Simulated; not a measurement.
**Computed properties of MoSe₂**

MoSe2:
```
CELL_PARAMETERS angstrom
      3.27708     0.00000     0.00000
     -1.63854     2.83803     0.00000
      0.00000     0.00000    12.72582
ATOMIC_POSITIONS crystal
  Mo 0.66667 0.33333 0.75000
  Mo 0.33333 0.66667 0.25000
  Se 0.33333 0.66667 0.88153
  Se 0.66667 0.33333 0.11847
  Se 0.66667 0.33333 0.38153
  Se 0.33333 0.66667 0.61847
```

Space group P6_3/mmc (No. 194); conventional cell a = b = 3.2771 Å, c = 12.7258 Å, α = β = 90.00°, γ = 120.00°.

Method: plane-wave PAW PBE+D3(BJ). Geometry: relaxed at this level of theory. Other levels are named where they apply.

### Cell and energy

```json
{
  "volume_per_atom": "19.73 Å³",
  "density": "7.12 g/cm³",
  "Formation energy from the elements (no fitted shifts)": "-0.68 eV/atom"
}
```

### Electronic structure

```json
{
  "band_gap": "0.73 eV (indirect)",
  "valence_band_maximum": "at Γ",
  "conduction_band_minimum": "on the K–Γ line, 45 % of the way from K (6 equivalent valleys)",
  "smallest_direct_gap_on_the_standard_path": "1.46 eV",
  "electron_effective_mass": "0.47, 0.47, 0.67 mₑ (principal values)",
  "Electron effective mass with spin–orbit coupling": "0.47, 0.47, 0.67 mₑ (principal values)",
  "hole_effective_mass": "0.74, 0.74, 1.6 mₑ (principal values)",
  "Hole effective mass with spin–orbit coupling": "0.74, 0.74, 1.6 mₑ (principal values)",
  "Gap with spin–orbit coupling": "0.72 eV"
}
```

### Mechanics

```json
{
  "Bulk modulus (Birch–Murnaghan fit)": "45.5 GPa",
  "Pressure derivative B′": "10.8"
}
```

Measured values beside these (the calculation is for a static lattice, so differences also hold thermal and zero-point effects unless the basis says static lattice):

```tsv
quantity	measured	PBE+D3(BJ)	basis and source
gap (eV)	1.09	0.73 (0.72 with spin–orbit coupling)	bulk 2H; room temperature; as given in Carlos M. O. Bastos, Rafael Besse, Juarez L. F. Da Silva et al., Physical Review Materials (2019), arXiv:1903.08112
a (Å)	3.289	3.277	room temperature; 300 K; as given in arXiv:1605.07067
c (Å)	12.927	12.726	room temperature; 300 K; as given in arXiv:1605.07067
```

Symmetry was held in the PBE+D3(BJ) relaxation. No spin polarisation was allowed. The references are the lowest solids computed at this level, not always the standard phases. Scalar-relativistic: spin–orbit coupling is off unless named, which matters more the heavier the elements.

Potentials: the earlier of the program's two PAW sets.
